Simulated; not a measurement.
# CH6B radical (built from SMILES B.[CH3]): one structure at several levels

A test off equilibrium: a displaced guess of a reacting structure is computed at several levels, and each is set against CCSD(T).

Program: an electronic-structure code, Gaussian basis. Level of theory: single points in def2-TZVPP. These are calculated values, not measurements.

Cores are frozen in the correlated methods. Orbitals are unrestricted.

### Step 1. The system as given

8 atoms, charge 0, spin multiplicity 2.

Atoms are counted from 1 here; the program's logs count them from 0.

Bond lengths: B2–H4 1.141 Å, B2–H5 1.327 Å, C3–H6 0.948 Å, C3–H7 1.036 Å, C3–H8 1.082 Å. Angles: H4–B2–H5 115.6°, H6–C3–H7 103.0°, H6–C3–H8 148.1°, H7–C3–H8 108.9°.

As a file:

```xyz
8
charge 0, multiplicity 2
H     0.24640    0.03410   -0.06420
B     1.66790    0.33300    0.12430
C    -1.30550   -0.26680   -0.21170
H     1.74830    1.27350    0.76490
H     2.21320   -0.76020    0.64140
H    -1.33070   -0.22480    0.73520
H    -1.44600    0.72030   -0.49190
H    -1.19990   -0.87290   -1.10160
```

### Step 2. CCSD(T)/def2-TZVPP

run/in.yaml

```yaml
crystal:
  periodic: [false, false, false]
  atoms:
    - {symbol: H, position_ang: [0.246400, 0.034100, -0.064200]}
    - {symbol: B, position_ang: [1.667900, 0.333000, 0.124300]}
    - {symbol: C, position_ang: [-1.305500, -0.266800, -0.211700]}
    - {symbol: H, position_ang: [1.748300, 1.273500, 0.764900]}
    - {symbol: H, position_ang: [2.213200, -0.760200, 0.641400]}
    - {symbol: H, position_ang: [-1.330700, -0.224800, 0.735200]}
    - {symbol: H, position_ang: [-1.446000, 0.720300, -0.491900]}
    - {symbol: H, position_ang: [-1.199900, -0.872900, -1.101600]}
basis:
  gaussian: {orbitals: def2-TZVPP}
magnetization: {spin_polarized: true, initial_magnetization: 1}
correlation: {method: ccsd_t}
scf: {omitted_lower_state_checks: [cluster_reference]}
output: {forces: true}
```

The command line of these runs was not kept.

Standard output, shortened:

```text
Functional definition: HF
  name "HF"
  cite "Fock, Z. Phys. 61, 126 (1930) doi:10.1007/BF01340294"
  parent pbe
[...]
824 factors; integrals over basis functions are off by at most 1.3e-3 eV
[...]
mean field -1792.12687106 eV, -65.8594477641 hartree, gradient 1.6e-6 eV, S^2 0.874757; 3 other end points of the search recorded, 0 dependent functions left out
2 core orbitals not correlated: weight in the atoms' cores, before any rotation towards them, 1.000 or more for the frozen orbitals, at most 0.000 for the correlated occupied ones
reference -1792.12687106 eV, -65.8594477641 hartree; 7, 6 occupied and 137, 138 virtual orbitals, 824 factors
second order -7.85153725 eV of doubles, -0.00000000 eV of singles
cycle   1  -8.65328340 eV  change   -8.0e-1 eV  update   7.5e-2
[...]
cycle  19  -9.08508372 eV  change    4.5e-7 eV  update   4.5e-7
perturbative correction -0.30160664 eV, -0.0110838395 hartree
[...]
working
Total energy: -1801.51356141 eV, -66.2044022722 hartree
Atom 0 at     0.246400     0.034100    -0.064200 Å, force     0.274597     0.083448    -1.212226 eV/Å
Atom 1 at     1.667900     0.333000     0.124300 Å, force    -1.283494    -3.653911     1.775262 eV/Å
Atom 2 at    -1.305500    -0.266800    -0.211700 Å, force     2.533711     1.005009    -6.499005 eV/Å
Atom 3 at     1.748300     1.273500     0.764900 Å, force     0.593881     1.598656     0.271757 eV/Å
Atom 4 at     2.213200    -0.760200     0.641400 Å, force    -0.418535     1.757082    -1.361158 eV/Å
Atom 5 at    -1.330700    -0.224800     0.735200 Å, force    -0.796096    -1.832706     7.134626 eV/Å
Atom 6 at    -1.446000     0.720300    -0.491900 Å, force    -0.607767     2.054363    -1.080711 eV/Å
Atom 7 at    -1.199900    -0.872900    -1.101600 Å, force    -0.296297    -1.011941     0.971454 eV/Å
Dipole moment:    -0.146131     0.054194    -0.094856 e Å
Checks for a lower state left out: cluster_reference
```

Wall time 94 s (4 threads, shared host); peak memory 4 GiB.

### Step 3. PBE0-D4/def2-TZVPP

Changes to run/in.yaml since step 2:

```diff
@@ -14,4 +14,3 @@
 magnetization: {spin_polarized: true, initial_magnetization: 1}
-correlation: {method: ccsd_t}
-scf: {omitted_lower_state_checks: [cluster_reference]}
-output: {forces: true}
+hamiltonian: {xc: pbe0, dispersion: d4}
+output: {forces: true, orbitals: {seedname: orbitals}}
```

The log in run was not kept; the run's report gives a total energy of -1803.662641 eV.

Wall time 1.4 s (4 threads, shared host); peak memory 0.22 GiB.

### Step 4. wB97M-V/def2-TZVPP

Changes to run/in.yaml since step 3:

```diff
@@ -14,3 +14,3 @@
 magnetization: {spin_polarized: true, initial_magnetization: 1}
-hamiltonian: {xc: pbe0, dispersion: d4}
-output: {forces: true, orbitals: {seedname: orbitals}}
+hamiltonian: {xc: {name: wB97M-V}}
+output: {forces: true}
```

The log in run was not kept; the run's report gives a total energy of -1804.359967 eV.

Wall time 4.6 s (4 threads, shared host); peak memory 0.34 GiB.

### Step 5. r2SCAN-D4/def2-TZVPP

Changes to run/in.yaml since step 4:

```diff
@@ -14,3 +14,3 @@
 magnetization: {spin_polarized: true, initial_magnetization: 1}
-hamiltonian: {xc: {name: wB97M-V}}
+hamiltonian: {xc: r2scan, dispersion: d4}
 output: {forces: true}
```

Standard output, shortened:

```text
Functional definition: r2SCAN
  name "r2SCAN"
  cite "Furness, Kaplan, Ning, Perdew & Sun, J. Phys. Chem. Lett. 11, 8208 (2020) doi:10.1021/acs.jpclett.0c02405"
  cite "Furness, Kaplan, Ning, Perdew & Sun, J. Phys. Chem. Lett. 11, 9248 (2020) doi:10.1021/acs.jpclett.0c03077"
  parent r2scan
[...]
703 factors; their error is unknown
[...]
mean field -1805.03785554 eV, -66.3339176924 hartree, gradient 1.4e-5 eV, S^2 0.782528; 1 other end points of the search recorded, 0 dependent functions left out
[...]
reference -1805.03787143 eV, -66.3339182765 hartree; 9, 8 occupied and 137, 138 virtual orbitals, 703 factors
Total energy: -1805.05773505 eV, -66.3346482512 hartree
Atom 0 at     0.246400     0.034100    -0.064200 Å, force    -0.100520    -0.028385    -1.107114 eV/Å
Atom 1 at     1.667900     0.333000     0.124300 Å, force    -0.909863    -3.511528     1.432409 eV/Å
Atom 2 at    -1.305500    -0.266800    -0.211700 Å, force     2.867047     0.941697    -6.404155 eV/Å
Atom 3 at     1.748300     1.273500     0.764900 Å, force     0.436204     1.558307     0.375083 eV/Å
Atom 4 at     2.213200    -0.760200     0.641400 Å, force    -0.546696     1.696435    -1.266506 eV/Å
Atom 5 at    -1.330700    -0.224800     0.735200 Å, force    -0.823533    -1.744953     7.046114 eV/Å
Atom 6 at    -1.446000     0.720300    -0.491900 Å, force    -0.618237     2.017065    -1.052366 eV/Å
Atom 7 at    -1.199900    -0.872900    -1.101600 Å, force    -0.304402    -0.928640     0.976535 eV/Å
Dipole moment:    -0.269298     0.037275    -0.093392 e Å
```

Wall time 2.8 s (4 threads, shared host); peak memory 0.25 GiB.

### Step 6. PBE-D4/def2-TZVPP

Changes to run/in.yaml since step 5:

```diff
@@ -14,3 +14,3 @@
 magnetization: {spin_polarized: true, initial_magnetization: 1}
-hamiltonian: {xc: r2scan, dispersion: d4}
+hamiltonian: {xc: pbe, dispersion: d4}
 output: {forces: true}
```

The log in run was not kept; the run's report gives a total energy of -1803.336352 eV.

Run time: 1.2 s. Hardware: 4 threads, shared host; peak memory 0.14 GiB.

### Step 7. B97M-V/def2-TZVPP

Changes to run/in.yaml since step 6:

```diff
@@ -14,3 +14,3 @@
 magnetization: {spin_polarized: true, initial_magnetization: 1}
-hamiltonian: {xc: pbe, dispersion: d4}
+hamiltonian: {xc: {name: B97M-V}}
 output: {forces: true}
```

The log in run was not kept; the run's report gives a total energy of -1806.579862 eV.

It took 4.4 s on 4 threads, shared host; peak memory 0.24 GiB.

### Step 8. SPW92/def2-TZVPP

Changes to run/in.yaml since step 7:

```diff
@@ -14,3 +14,3 @@
 magnetization: {spin_polarized: true, initial_magnetization: 1}
-hamiltonian: {xc: {name: B97M-V}}
+hamiltonian: {xc: lda}
 output: {forces: true}
```

Standard output, shortened:

```text
Functional definition: SPW92
  name "SPW92"
  cite "Dirac, Proc. Camb. Phil. Soc. 26, 376 (1930) doi:10.1017/S0305004100016108"
  cite "Slater, Phys. Rev. 81, 385 (1951) doi:10.1103/PhysRev.81.385"
  cite "Perdew & Wang, Phys. Rev. B 45, 13244 (1992) doi:10.1103/PhysRevB.45.13244"
[...]
703 factors; their error is unknown
[...]
mean field -1786.51808941 eV, -65.6533288403 hartree, gradient 2.3e-5 eV, S^2 0.753455; 1 other end points of the search recorded, 0 dependent functions left out
[...]
reference -1786.51812896 eV, -65.6533302936 hartree; 9, 8 occupied and 137, 138 virtual orbitals, 703 factors
Total energy: -1786.51812896 eV, -65.6533302936 hartree
Atom 0 at     0.246400     0.034100    -0.064200 Å, force    -0.336180    -0.076759    -1.043423 eV/Å
Atom 1 at     1.667900     0.333000     0.124300 Å, force    -0.842027    -3.498121     1.084403 eV/Å
Atom 2 at    -1.305500    -0.266800    -0.211700 Å, force     3.062250     0.592795    -6.351539 eV/Å
Atom 3 at     1.748300     1.273500     0.764900 Å, force     0.355549     1.744775     0.538579 eV/Å
Atom 4 at     2.213200    -0.760200     0.641400 Å, force    -0.546332     1.506767    -1.169636 eV/Å
Atom 5 at    -1.330700    -0.224800     0.735200 Å, force    -0.821399    -1.564807     7.452872 eV/Å
Atom 6 at    -1.446000     0.720300    -0.491900 Å, force    -0.626622     2.353645    -1.106437 eV/Å
Atom 7 at    -1.199900    -0.872900    -1.101600 Å, force    -0.245240    -1.058295     0.595181 eV/Å
Dipole moment:    -0.239007     0.038025    -0.079414 e Å
```

Wall time 0.7 s (4 threads, shared host); peak memory 0.13 GiB.

### Step 9. The levels compared

| method | RMS force component (eV/Å) | RMS error against CCSD(T) (eV/Å) | angle to CCSD(T) forces (°) | dipole (D) |
| --- | --- | --- | --- | --- |
| CCSD(T) | 2.417 | reference | reference | 0.88 |
| PBE0-D4 | 2.404 | 0.115 | 2.7 | 1.09 |
| wB97M-V | 2.398 | 0.115 | 2.7 | 0.80 |
| r2SCAN-D4 | 2.371 | 0.166 | 3.8 | 1.38 |
| PBE-D4 | 2.387 | 0.265 | 6.3 | 1.37 |
| B97M-V | 2.331 | 0.165 | 3.4 | 1.41 |
| SPW92 | 2.417 | 0.308 | 7.3 | 1.22 |

Energy less the free neutral atoms in their ground states at the same level (atoms from separate runs):

Differences are taken before rounding.

```
      method                    rung  energy less atoms (kJ/mol)  from CCSD(T) (kJ/mol)
       SPW92                     LDA                     -2532.9                 -362.6
      PBE-D4                     GGA                     -2278.0                 -107.7
   r2SCAN-D4                meta-GGA                     -2272.2                 -101.9
      B97M-V                meta-GGA                     -2264.0                  -93.7
     PBE0-D4                  hybrid                     -2240.9                  -70.6
     wB97M-V  range-separated hybrid                     -2227.3                  -57.0
Hartree-Fock            wavefunction                     -1669.2                 +501.0
         MP2            wavefunction                     -2139.0                  +31.3
        CCSD            wavefunction                     -2149.9                  +20.3
     CCSD(T)            wavefunction                     -2170.3                      0
```

Cost and force error (times from a shared host):

```csv
method,time,RMS force error (eV/Å)
CCSD(T),94 s,0
PBE0-D4,1.4 s,0.115
wB97M-V,4.6 s,0.115
r2SCAN-D4,2.8 s,0.166
PBE-D4,1.2 s,0.265
B97M-V,4.4 s,0.165
SPW92,0.7 s,0.308
```

### Step 10. Outcome

| quantity | value |
| --- | --- |
| energy less free atoms, CCSD(T)/def2-TZVPP | -2170.3 kJ/mol |
| RMS force component | 2.331 to 2.417 eV/Å over the methods |
| RMS force error | PBE0-D4 0.115, wB97M-V 0.115, r2SCAN-D4 0.166, PBE-D4 0.265, B97M-V 0.165, SPW92 0.308 eV/Å |
| HOMO and LUMO, PBE0-D4 | -5.69 and -2.62 eV |
| T1 diagnostic | 0.028 |

In words: Against CCSD(T) the functionals' energies less atoms differ by -362.6 to -57.0 kJ/mol, PBE-D4 by -107.7 kJ/mol. CCSD(T) in triple zeta still lacks some correlation energy of the bonds, so part of these gaps is its own basis error and they don't rank the functionals. On forces the order runs from wB97M-V to SPW92. Frozen-core CCSD(T) forces in triple zeta carry basis errors of their own, and this is one geometry, so small gaps rank nothing. The unrestricted reference is spin-contaminated, which hurts MP2 most.
